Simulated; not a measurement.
# AlH₄ (doublet): wave-function methods side by side at distance Al1–H4 along a hydrogen transfer = 1.805 Å, cc-pVDZ

How much of the correlation energy of AlH₄ (doublet) does each wave-function method recover here?

Program: an electronic-structure code, Gaussian basis. Level of theory: cc-pVDZ, core rule «outside noble gas», up to 5 orbitals frozen. These are calculated values, not measurements.

The runs, in order: UHF; CCSD(T) on ROHF; CCSD(T) on UHF; BCCD(T) on ROHF; CISD; CCSDT(Q) on ROHF; CCSDT(Q) on UHF; CCSDTQ on ROHF; CCSDTQ on UHF; CASSCF and MRCISD+Q, 3 electrons in 3 orbitals; CASSCF and NEVPT2, 3 electrons in 3 orbitals; CASSCF and MRCISD+Q, 7 electrons in 8 orbitals; CASSCF and NEVPT2, 7 electrons in 8 orbitals; Full CI.

8 further runs of the same task are left out: 8 for a known fault of the program.

## Step 1: The geometry

The geometry derives from fragments relaxed apart (PBE0/def2-TZVP) and kept rigid, so it is no stationary point. A hydrogen atom is moved between rigid fragments.

5 atoms, charge 0, spin multiplicity 2.

Atoms are counted from 1 here; the program's logs count them from 0.

Bond lengths: Al1–H2 1.586 Å, Al1–H3 1.586 Å, Al1–H4 1.805 Å, H4–H5 0.833 Å. Angles: H2–Al1–H3 120.0°, H2–Al1–H4 120.0°, H3–Al1–H4 120.0°, Al1–H4–H5 180.0°.

In the tables R marks a restricted open-shell determinant and U an unrestricted one; 'valence' is the active space of 7 electrons in 8 orbitals; 'pair' is the active space of 3 electrons in 3 orbitals; energies count from the table's Hartree-Fock row.

## Step 2: UHF

The input, in.yaml:

```yaml
crystal:
  periodic: [false, false, false]
  atoms:
    - {symbol: Al, position_ang: [-0.092858, 0.000000, 0.000000]}
    - {symbol: H, position_ang: [-0.885782, 1.373384, 0.000000]}
    - {symbol: H, position_ang: [-0.885782, -1.373384, 0.000000]}
    - {symbol: H, position_ang: [1.712142, 0.000000, 0.000000]}
    - {symbol: H, position_ang: [2.545142, 0.000000, 0.000000]}
basis:
  gaussian: {orbitals: cc-pVDZ}
magnetization: {spin_polarized: true, initial_magnetization: 1}
hamiltonian: {xc: hf}
output: {orbitals: {seedname: orbitals}}
```

Command:

```console
dft run in.yaml --threads 1 --pin off --events-out ev --progress --plain --max-ram 2816MiB --backend cpu
```

The program printed:

```text
Functional definition: HF
  name "HF"
  cite "Fock, Z. Phys. 61, 126 (1930) doi:10.1007/BF01340294"
  parent pbe
  exchange = exact_x
  correlation = 0
352 factors; integrals over basis functions are off by at most 1.0e-3 eV
mean field evaluation 1: about -6641.9989 eV, gradient 6.8e0 eV
mean field evaluation 2: about -6641.9999 eV, gradient 6.8e0 eV
mean field evaluation 4: about -6642.6599 eV, gradient 7.6e-1 eV
mean field evaluation 8: about -6642.6756 eV, gradient 3.0e-2 eV
mean field evaluation 16: about -6642.5831 eV, gradient 6.9e-1 eV
mean field evaluation 32: about -6641.6168 eV, gradient 5.0e-2 eV
mean field -6642.67559834 eV, -244.1138256717 hartree, gradient 4.6e-5 eV, S^2 0.768611; 1 other end points of the search recorded, 0 dependent functions left out
reference -6642.67559834 eV, -244.1138256717 hartree; 9, 8 occupied and 29, 30 virtual orbitals, 352 factors
Total energy: -6642.67559834 eV, -244.1138256717 hartree
```

It took 0.22 s on 1 thread of AMD EPYC 7R13, shared host.

From the report: ⟨S²⟩ of the determinant 0.769 (pure doublet: 0.75).

## Step 3: CCSD(T) on ROHF

in.yaml: that of step 2 with these lines changed.

```diff
@@ -10,4 +10,4 @@
   gaussian: {orbitals: cc-pVDZ}
-magnetization: {spin_polarized: true, initial_magnetization: 1}
-hamiltonian: {xc: hf}
-output: {orbitals: {seedname: orbitals}}
+magnetization: {spin_polarized: false, initial_magnetization: 1}
+correlation: {method: ccsd_t, electrons: outside_noble_gas}
+output: {forces: true}
```

The command is unchanged.

The program printed (excerpt; [...] marks lines left out):

```text
Functional definition: HF
  name "HF"
  cite "Fock, Z. Phys. 61, 126 (1930) doi:10.1007/BF01340294"
  parent pbe
[...]
352 factors; integrals over basis functions are off by at most 1.0e-3 eV
[...]
mean field -6642.54520541 eV, -244.1090338199 hartree, gradient 3.0e-6 eV, S^2 0.750000; 6 other end points of the search recorded, 0 dependent functions left out
[...]
determinant -6642.54520541 eV, -244.1090338199 hartree, with singles and doubles -6645.85585080 eV, -244.2306977939 hartree
determinant -6641.50968850 eV, -244.0709792755 hartree, with singles and doubles -6644.96934617 eV, -244.1981193498 hartree
5 core orbitals not correlated: weight in the atoms' cores, before any rotation towards them, 1.000 or more for the frozen orbitals, at most 0.000 for the correlated occupied ones
reference -6642.54520541 eV, -244.1090338199 hartree; 4, 3 occupied and 29, 30 virtual orbitals, 352 factors
second order -2.47281742 eV of doubles, -0.06212336 eV of singles
cycle   1  -3.31068066 eV  change   -3.5e-5 eV  update   3.2e-4
[...]
cycle   7  -3.31077206 eV  change   -9.5e-7 eV  update   4.7e-7
perturbative correction -0.04631427 eV, -0.0017020179 hartree
[...]
Total energy: -6645.90229174 eV, -244.2324044669 hartree
Atom 0 at    -0.092858     0.000000     0.000000 Å, force    -1.291151    -0.000000     0.000000 eV/Å
Atom 1 at    -0.885782     1.373384     0.000000 Å, force    -0.215626     0.197339    -0.000000 eV/Å
Atom 2 at    -0.885782    -1.373384     0.000000 Å, force    -0.215626    -0.197339     0.000000 eV/Å
Atom 3 at     1.712142     0.000000     0.000000 Å, force     0.965068     0.000000     0.000000 eV/Å
Atom 4 at     2.545142     0.000000     0.000000 Å, force     0.757335    -0.000000    -0.000000 eV/Å
Dipole moment:     0.086421     0.000000    -0.000000 e Å
```

It took 1.6 s on 1 thread of AMD EPYC 7R13, shared host.

From the report: correlation -3.3571 eV; T1 0.020; largest double amplitude 0.03.

## Step 4: CCSD(T) on UHF

in.yaml: that of step 3 with these lines changed.

```diff
@@ -10,3 +10,3 @@
   gaussian: {orbitals: cc-pVDZ}
-magnetization: {spin_polarized: false, initial_magnetization: 1}
+magnetization: {spin_polarized: true, initial_magnetization: 1}
 correlation: {method: ccsd_t, electrons: outside_noble_gas}
```

The command is unchanged.

The program printed (excerpt; [...] marks lines left out):

```text
Functional definition: HF
  name "HF"
  cite "Fock, Z. Phys. 61, 126 (1930) doi:10.1007/BF01340294"
  parent pbe
[...]
352 factors; integrals over basis functions are off by at most 1.0e-3 eV
[...]
mean field -6642.67559834 eV, -244.1138256717 hartree, gradient 2.4e-6 eV, S^2 0.768610; 4 other end points of the search recorded, 0 dependent functions left out
determinant -6642.67559834 eV, -244.1138256717 hartree, with singles and doubles -6645.85705625 eV, -244.2307420933 hartree
determinant -6641.61592653 eV, -244.0748834509 hartree, with singles and doubles -6644.97127998 eV, -244.1981904161 hartree
5 core orbitals not correlated: weight in the atoms' cores, before any rotation towards them, 1.000 or more for the frozen orbitals, at most 0.000 for the correlated occupied ones
reference -6642.67559834 eV, -244.1138256717 hartree; 4, 3 occupied and 29, 30 virtual orbitals, 352 factors
second order -2.39966690 eV of doubles, -0.00000000 eV of singles
cycle   1  -3.18151434 eV  change   -5.6e-5 eV  update   3.7e-4
[...]
cycle   8  -3.18159566 eV  change    5.2e-7 eV  update   2.6e-7
perturbative correction -0.04464057 eV, -0.0016405105 hartree
[...]
Total energy: -6645.90183457 eV, -244.2323876663 hartree
Atom 0 at    -0.092858     0.000000     0.000000 Å, force    -1.291799    -0.000000     0.000000 eV/Å
Atom 1 at    -0.885782     1.373384     0.000000 Å, force    -0.215299     0.196973    -0.000000 eV/Å
Atom 2 at    -0.885782    -1.373384     0.000000 Å, force    -0.215299    -0.196973     0.000000 eV/Å
Atom 3 at     1.712142     0.000000     0.000000 Å, force     0.967373     0.000000    -0.000000 eV/Å
Atom 4 at     2.545142     0.000000     0.000000 Å, force     0.755025    -0.000000     0.000000 eV/Å
Dipole moment:     0.086301    -0.000000    -0.000000 e Å
```

It took 2.3 s on 1 thread of AMD EPYC 7R13, shared host.

From the report: ⟨S²⟩ of the determinant 0.769 (pure doublet: 0.75); correlation -3.2262 eV; T1 0.015; largest double amplitude 0.03.

## Step 5: BCCD(T) on ROHF

in.yaml: that of step 4 with these lines changed.

```diff
@@ -10,4 +10,3 @@
   gaussian: {orbitals: cc-pVDZ}
-magnetization: {spin_polarized: true, initial_magnetization: 1}
-correlation: {method: ccsd_t, electrons: outside_noble_gas}
-output: {forces: true}
+magnetization: {spin_polarized: false, initial_magnetization: 1}
+correlation: {method: bccd_t, electrons: outside_noble_gas}
```

The command is unchanged.

The program printed (excerpt; [...] marks lines left out):

```text
Functional definition: HF
  name "HF"
  cite "Fock, Z. Phys. 61, 126 (1930) doi:10.1007/BF01340294"
  parent pbe
[...]
352 factors; integrals over basis functions are off by at most 1.0e-3 eV
[...]
mean field -6642.54520541 eV, -244.1090338199 hartree, gradient 3.0e-6 eV, S^2 0.750000; 6 other end points of the search recorded, 0 dependent functions left out
[...]
determinant -6642.54520541 eV, -244.1090338199 hartree, with singles and doubles -6645.85585080 eV, -244.2306977939 hartree
determinant -6641.50968850 eV, -244.0709792755 hartree, with singles and doubles -6644.96934617 eV, -244.1981193498 hartree
5 core orbitals not correlated: weight in the atoms' cores, before any rotation towards them, 1.000 or more for the frozen orbitals, at most 0.000 for the correlated occupied ones
reference -6642.54520541 eV, -244.1090338199 hartree; 4, 3 occupied and 29, 30 virtual orbitals, 352 factors
second order -2.47281742 eV of doubles, -0.06212336 eV of singles
cycle   1  -3.31223331 eV  change   -1.6e-3 eV  update   3.1e-3
[...]
cycle   7  -3.31044993 eV  change   -4.5e-6 eV  update   6.1e-6
perturbative correction -0.04650314 eV, -0.0017089589 hartree
Total energy: -6645.90215848 eV, -244.2323995698 hartree
```

It took 2.3 s on 1 thread of AMD EPYC 7R13, shared host.

From the report: correlation -3.3570 eV; largest double amplitude 0.03.

## Step 6: CISD

in.yaml: that of step 5 with these lines changed.

```diff
@@ -11,2 +11,2 @@
 magnetization: {spin_polarized: false, initial_magnetization: 1}
-correlation: {method: bccd_t, electrons: outside_noble_gas}
+correlation: {active_space: {ras: {orbitals: [3, 1, 29], electrons: 7, max_holes: 2, max_particles: 2}, fixed_orbitals: true}}
```

The command is unchanged.

The program printed:

```text
Functional definition: HF
  name "HF"
  cite "Fock, Z. Phys. 61, 126 (1930) doi:10.1007/BF01340294"
  parent pbe
  exchange = exact_x
  correlation = 0
352 factors; integrals over basis functions are off by at most 1.0e-3 eV
mean field evaluation 1: about -6641.9885 eV, gradient 7.8e0 eV
mean field evaluation 2: about -6641.9894 eV, gradient 7.8e0 eV
mean field evaluation 4: about -6642.5440 eV, gradient 3.2e-1 eV
mean field evaluation 8: about -6642.5452 eV, gradient 1.1e-4 eV
mean field evaluation 16: about -6641.5097 eV, gradient 1.3e-5 eV
mean field evaluation 32: about -6641.5108 eV, gradient 3.0e-3 eV
mean field -6642.54520541 eV, -244.1090338199 hartree, gradient 3.0e-6 eV, S^2 0.750000; 6 other end points of the search recorded, 0 dependent functions left out
reference -6642.54520541 eV, -244.1090338199 hartree; 9, 8 occupied and 29, 30 virtual orbitals, 352 factors
state -6645.71705425 eV, -244.2255971150 hartree
Total energy: -6645.71705425 eV, -244.2255971150 hartree
```

Wall time 0.79 s (1 thread of AMD EPYC 7R13, shared host).

From the report: 6,194 determinants.

## Step 7: CCSDT(Q) on ROHF

in.yaml: that of step 6 with these lines changed.

```diff
@@ -11,2 +11,2 @@
 magnetization: {spin_polarized: false, initial_magnetization: 1}
-correlation: {active_space: {ras: {orbitals: [3, 1, 29], electrons: 7, max_holes: 2, max_particles: 2}, fixed_orbitals: true}}
+correlation: {method: ccsdt_q, electrons: outside_noble_gas}
```

Same command.

The program printed (excerpt; [...] marks lines left out):

```text
Functional definition: HF
  name "HF"
  cite "Fock, Z. Phys. 61, 126 (1930) doi:10.1007/BF01340294"
  parent pbe
[...]
672 factors; integrals over basis functions are off by at most 2.3e-7 eV
[...]
mean field -6642.54524989 eV, -244.1090354546 hartree, gradient 2.9e-6 eV, S^2 0.750000; 6 other end points of the search recorded, 0 dependent functions left out
[...]
determinant -6642.54524989 eV, -244.1090354546 hartree, with singles and doubles -6645.85589072 eV, -244.2306992609 hartree
determinant -6641.50972836 eV, -244.0709807402 hartree, with singles and doubles -6644.96937953 eV, -244.1981205758 hartree
5 core orbitals not correlated: weight in the atoms' cores, before any rotation towards them, 1.000 or more for the frozen orbitals, at most 0.000 for the correlated occupied ones
reference -6642.54524989 eV, -244.1090354546 hartree; 4, 3 occupied and 29, 30 virtual orbitals, 672 factors
second order -2.47285802 eV of doubles, -0.06212365 eV of singles
cycle   1  -3.08739406 eV  change   -5.5e-1 eV  update   5.9e-2
[...]
cycle  15  -3.37306723 eV  change    2.5e-7 eV  update   1.6e-7
perturbative correction -0.00101731 eV, -0.0000373854 hartree
Total energy: -6645.91933443 eV, -244.2330307745 hartree
```

Run time: 6 s. Hardware: 1 thread of AMD EPYC 7R13, shared host.

From the report: correlation -3.3741 eV; T1 0.021; largest double amplitude 0.03.

## Step 8: CCSDT(Q) on UHF

in.yaml: that of step 7 with these lines changed.

```diff
@@ -10,3 +10,3 @@
   gaussian: {orbitals: cc-pVDZ}
-magnetization: {spin_polarized: false, initial_magnetization: 1}
+magnetization: {spin_polarized: true, initial_magnetization: 1}
 correlation: {method: ccsdt_q, electrons: outside_noble_gas}
```

Launched as before.

The program printed (excerpt; [...] marks lines left out):

```text
Functional definition: HF
  name "HF"
  cite "Fock, Z. Phys. 61, 126 (1930) doi:10.1007/BF01340294"
  parent pbe
[...]
672 factors; integrals over basis functions are off by at most 2.3e-7 eV
[...]
mean field -6642.67564329 eV, -244.1138273237 hartree, gradient 2.5e-6 eV, S^2 0.768610; 4 other end points of the search recorded, 0 dependent functions left out
determinant -6642.67564329 eV, -244.1138273237 hartree, with singles and doubles -6645.85709604 eV, -244.2307435559 hartree
determinant -6641.61596716 eV, -244.0748849441 hartree, with singles and doubles -6644.97131305 eV, -244.1981916312 hartree
5 core orbitals not correlated: weight in the atoms' cores, before any rotation towards them, 1.000 or more for the frozen orbitals, at most 0.000 for the correlated occupied ones
reference -6642.67564329 eV, -244.1138273237 hartree; 4, 3 occupied and 29, 30 virtual orbitals, 672 factors
second order -2.39970653 eV of doubles, -0.00000000 eV of singles
cycle   1  -2.94172982 eV  change   -5.4e-1 eV  update   6.0e-2
[...]
cycle  15  -3.24282585 eV  change    3.7e-7 eV  update   2.0e-7
perturbative correction -0.00109038 eV, -0.0000400708 hartree
Total energy: -6645.91955952 eV, -244.2330390464 hartree
```

Run time: 8.5 s. Hardware: 1 thread of AMD EPYC 7R13, shared host.

From the report: ⟨S²⟩ of the determinant 0.769 (pure doublet: 0.75); correlation -3.2439 eV; T1 0.016; largest double amplitude 0.03.

## Step 9: CCSDTQ on ROHF

in.yaml: that of step 8 with these lines changed.

```diff
@@ -10,3 +10,3 @@
   gaussian: {orbitals: cc-pVDZ}
-magnetization: {spin_polarized: true, initial_magnetization: 1}
-correlation: {method: ccsdt_q, electrons: outside_noble_gas}
+magnetization: {spin_polarized: false, initial_magnetization: 1}
+correlation: {method: ccsdtq, electrons: outside_noble_gas}
```

Command:

```console
dft run in.yaml --threads 2 --pin off --events-out ev --progress --plain --max-ram 16896MiB --backend cuda --devices 0, --max-vram 18GiB
```

The program printed (excerpt; [...] marks lines left out):

```text
Functional definition: HF
  name "HF"
  cite "Fock, Z. Phys. 61, 126 (1930) doi:10.1007/BF01340294"
  parent pbe
[...]
672 factors; integrals over basis functions are off by at most 2.3e-7 eV
[...]
mean field -6642.54524989 eV, -244.1090354546 hartree, gradient 2.9e-6 eV, S^2 0.750000; 6 other end points of the search recorded, 0 dependent functions left out
[...]
determinant -6642.54524989 eV, -244.1090354546 hartree, with singles and doubles -6645.85588962 eV, -244.2306992206 hartree
determinant -6641.50972836 eV, -244.0709807402 hartree, with singles and doubles -6644.96937883 eV, -244.1981205500 hartree
5 core orbitals not correlated: weight in the atoms' cores, before any rotation towards them, 1.000 or more for the frozen orbitals, at most 0.000 for the correlated occupied ones
reference -6642.54524989 eV, -244.1090354546 hartree; 4, 3 occupied and 29, 30 virtual orbitals, 672 factors
second order -2.47285802 eV of doubles, -0.06212365 eV of singles
cycle   1  -3.08739521 eV  change   -5.5e-1 eV  update   5.9e-2
[...]
cycle  15  -3.37439616 eV  change    3.9e-7 eV  update   4.1e-7
Total energy: -6645.91964606 eV, -244.2330422264 hartree
```

Run time: 9 s. Hardware: 1 × H100 (card shared with other runs) with 2 threads of AMD EPYC 7R13, shared host; peak host memory 0.86 GiB.

From the report: correlation -3.3744 eV; T1 0.021; largest double amplitude 0.03.

## Step 10: CCSDTQ on UHF

in.yaml: that of step 9 with these lines changed.

```diff
@@ -10,3 +10,3 @@
   gaussian: {orbitals: cc-pVDZ}
-magnetization: {spin_polarized: false, initial_magnetization: 1}
+magnetization: {spin_polarized: true, initial_magnetization: 1}
 correlation: {method: ccsdtq, electrons: outside_noble_gas}
```

The command is unchanged.

The program printed (excerpt; [...] marks lines left out):

```text
Functional definition: HF
  name "HF"
  cite "Fock, Z. Phys. 61, 126 (1930) doi:10.1007/BF01340294"
  parent pbe
[...]
672 factors; integrals over basis functions are off by at most 2.3e-7 eV
[...]
mean field -6642.67564329 eV, -244.1138273237 hartree, gradient 2.5e-6 eV, S^2 0.768610; 4 other end points of the search recorded, 0 dependent functions left out
determinant -6642.67564329 eV, -244.1138273237 hartree, with singles and doubles -6645.85709511 eV, -244.2307435216 hartree
determinant -6641.61596716 eV, -244.0748849441 hartree, with singles and doubles -6644.97131214 eV, -244.1981915979 hartree
5 core orbitals not correlated: weight in the atoms' cores, before any rotation towards them, 1.000 or more for the frozen orbitals, at most 0.000 for the correlated occupied ones
reference -6642.67564329 eV, -244.1138273237 hartree; 4, 3 occupied and 29, 30 virtual orbitals, 672 factors
second order -2.39970653 eV of doubles, -0.00000000 eV of singles
cycle   1  -2.94173090 eV  change   -5.4e-1 eV  update   6.0e-2
[...]
cycle  15  -3.24425335 eV  change    4.2e-7 eV  update   4.6e-7
Total energy: -6645.91989664 eV, -244.2330514351 hartree
```

Run time: 9.5 s. Hardware: 1 × H100 (card shared with other runs) with 2 threads of AMD EPYC 7R13, shared host; peak host memory 0.86 GiB.

From the report: ⟨S²⟩ of the determinant 0.769 (pure doublet: 0.75); correlation -3.2443 eV; T1 0.016; largest double amplitude 0.03.

## Step 11: CASSCF and MRCISD+Q, 3 electrons in 3 orbitals

in.yaml: that of step 10 with these lines changed.

```diff
@@ -10,3 +10,3 @@
   gaussian: {orbitals: cc-pVDZ}
-magnetization: {spin_polarized: true, initial_magnetization: 1}
-correlation: {method: ccsdtq, electrons: outside_noble_gas}
+magnetization: {spin_polarized: false, initial_magnetization: 1}
+correlation: {method: fic_mrcisd_q, electrons: outside_noble_gas, active_space: {window: {electrons: 3, orbitals: 3}}}
```

Command:

```console
dft run in.yaml --threads 1 --pin off --events-out ev --progress --plain --max-ram 2816MiB --backend cpu
```

The program printed (excerpt; [...] marks lines left out):

```text
Functional definition: HF
  name "HF"
  cite "Fock, Z. Phys. 61, 126 (1930) doi:10.1007/BF01340294"
  parent pbe
[...]
352 factors; integrals over basis functions are off by at most 1.0e-3 eV
[...]
mean field -6642.54520541 eV, -244.1090338199 hartree, gradient 3.0e-6 eV, S^2 0.750000; 6 other end points of the search recorded, 0 dependent functions left out
reference -6642.54520541 eV, -244.1090338199 hartree; 9, 8 occupied and 29, 30 virtual orbitals, 352 factors
state -6643.09140623 eV, -244.1291063298 hartree
contracted CI cycle   1: correlation 0.00000000 eV, 0.0000000000 hartree, residual 1.23e1 eV
contracted CI cycle   2: correlation -2.58331803 eV, -0.0949351867 hartree, residual 2.10e0 eV
contracted CI cycle   3: correlation -2.66382486 eV, -0.0978937581 hartree, residual 5.81e-1 eV
contracted CI cycle   4: correlation -2.67119883 eV, -0.0981647465 hartree, residual 2.06e-1 eV
contracted CI cycle   5: correlation -2.67206848 eV, -0.0981967055 hartree, residual 8.34e-2 eV
contracted CI cycle   6: correlation -2.67219590 eV, -0.0982013880 hartree, residual 3.13e-2 eV
contracted CI cycle   7: correlation -2.67221587 eV, -0.0982021219 hartree, residual 1.19e-2 eV
contracted CI cycle   8: correlation -2.67221852 eV, -0.0982022195 hartree, residual 4.20e-3 eV
contracted CI cycle   9: correlation -2.67221886 eV, -0.0982022317 hartree, residual 1.38e-3 eV
contracted CI cycle  10: correlation -2.67221889 eV, -0.0982022330 hartree, residual 4.46e-4 eV
state -6643.09140623 eV, -244.1291063298 hartree; corrected -6645.93226224 eV, -244.2335058626 hartree
Total energy: -6645.93226224 eV, -244.2335058626 hartree
```

It took 0.89 s on 1 thread of AMD EPYC 7R13, shared host.

From the report: 9 determinants; active occupations 1.97, 1.00, 0.02.

## Step 12: CASSCF and NEVPT2, 3 electrons in 3 orbitals

in.yaml: that of step 11 with these lines changed.

```diff
@@ -11,2 +11,2 @@
 magnetization: {spin_polarized: false, initial_magnetization: 1}
-correlation: {method: fic_mrcisd_q, electrons: outside_noble_gas, active_space: {window: {electrons: 3, orbitals: 3}}}
+correlation: {method: sc_nevpt2, electrons: outside_noble_gas, active_space: {window: {electrons: 3, orbitals: 3}}}
```

Same command.

The program printed:

```text
Functional definition: HF
  name "HF"
  cite "Fock, Z. Phys. 61, 126 (1930) doi:10.1007/BF01340294"
  parent pbe
  exchange = exact_x
  correlation = 0
352 factors; integrals over basis functions are off by at most 1.0e-3 eV
mean field evaluation 1: about -6641.9885 eV, gradient 7.8e0 eV
mean field evaluation 2: about -6641.9894 eV, gradient 7.8e0 eV
mean field evaluation 4: about -6642.5440 eV, gradient 3.2e-1 eV
mean field evaluation 8: about -6642.5452 eV, gradient 1.1e-4 eV
mean field evaluation 16: about -6641.5097 eV, gradient 1.3e-5 eV
mean field evaluation 32: about -6641.5108 eV, gradient 3.0e-3 eV
mean field -6642.54520541 eV, -244.1090338199 hartree, gradient 3.0e-6 eV, S^2 0.750000; 6 other end points of the search recorded, 0 dependent functions left out
reference -6642.54520541 eV, -244.1090338199 hartree; 9, 8 occupied and 29, 30 virtual orbitals, 352 factors
state -6643.09140623 eV, -244.1291063298 hartree
state -6643.09140623 eV, -244.1291063298 hartree; corrected -6645.12327203 eV, -244.2037760208 hartree
Total energy: -6645.12327203 eV, -244.2037760208 hartree
```

Wall time 0.71 s (1 thread of AMD EPYC 7R13, shared host).

From the report: 9 determinants; active occupations 1.97, 1.00, 0.02.

(Continued in part 2 of 2.)
